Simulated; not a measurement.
In LDA (plane waves, PAW), Ti in the hcp (Mg type) structure (P6_3/mmc) relaxes to a = 2.865 Å, c = 4.531 Å. Ti has 12 nearest neighbours from 2.80 Å (anticuboctahedral).

Electronic character: metallic (no gap).

An equation-of-state fit gives a bulk modulus of 127 GPa. The relaxed-ion elastic constants in GPa are C11 = 168, C12 = 114, C13 = 92.5, C33 = 205, C44 = 33.3. The elastic constants imply a Debye temperature near 348 K.

Measured, for comparison: V (Å³/atom) 17.50 [static lattice; 0 K; as given in K. Lejaeghere, V. Van Speybroeck, G. Van Oost et al., Critical reviews in solid state and materials sciences (2013), arXiv:1204.2733] against 16.10; B₀ (GPa) 108 [static lattice; 0 K; as given in Vázquez-Parga, Fernández-Martínez, Viñes, J. Chem. Theory Comput. (2023), doi:10.1021/acs.jctc.3c00612] against 127; C11 (GPa) 176 [0 K or low temperature; 4 K; as given in Alberto Ferrari, Malte Schröder, Yury Lysogorskiy et al., Modelling and Simulation in Materials Science and Engineering (2019), arXiv:1905.01197] against 168. The calculation is for a static lattice.

Symmetry was held in the LDA relaxation. No spin polarisation was allowed. As this level gives no gap, shear constants depend on the k-mesh and smearing (Fermi–Dirac, 0.1 eV here). Axis ratios of metals converge slowly with the k-mesh, so a and c are less sure than the volume.

Potentials: the later of the program's two PAW sets.
